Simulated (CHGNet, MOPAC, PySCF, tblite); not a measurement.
# Zinc-blende AlP, lattice constant a

Reference value: 5.451 Å (measured, static lattice: zero-point anharmonic expansion removed; as tabulated in Mejia-Rodriguez and Trickey (2018), arXiv:1807.09216).

```
level (code)                                        value (Å)
-----------------------------------------------  ------------
GFN1-xTB (tblite)                                       5.566
GFN2-xTB (tblite)                                           ?
PM6 semi-empirical Hartree-Fock (MOPAC) (MOPAC)         5.514
CHGNet 0.3.0 (CHGNet)                                   5.512
PBE (PySCF)                                      5.509 ± 0.02
Hartree–Fock (PySCF)                             5.516 ± 0.02
MP2 (PySCF)                                                 ?
```

Q: Some entries are withheld; supply them.

A: 
- GFN2-xTB (tblite), value (Å): 5.522
- MP2 (PySCF), value (Å): 5.414 ± 0.02

Errors against the reference: GFN1-xTB +2.11 %, GFN2-xTB +1.30 %, PM6 semi-empirical Hartree-Fock (MOPAC) +1.16 %, CHGNet 0.3.0 +1.12 %, PBE +1.06 %, Hartree–Fock +1.19 %, MP2 -0.68 %.

Closest of these to the reference: MP2 (-0.68 %). GFN1-xTB (+2.11 %) lies farthest from it. Of these only MP2 lands within 1 %.

A ± on a computed value is a rough bar: the spread of its extrapolation, a floor set from checks against published values, or a statistical error. GFN1-xTB, GFN2-xTB, PM6 semi-empirical Hartree-Fock (MOPAC): the method was fitted mainly to molecules. GFN1-xTB: this level closes the gap of the solid. GFN1-xTB, GFN2-xTB, PM6 semi-empirical Hartree-Fock (MOPAC): the run uses a supercell at the zone centre in place of a k mesh.

Machine-learned potentials (CHGNet 0.3.0) are trained on DFT data, which may include these solids.

Differences are worked out from the printed values.
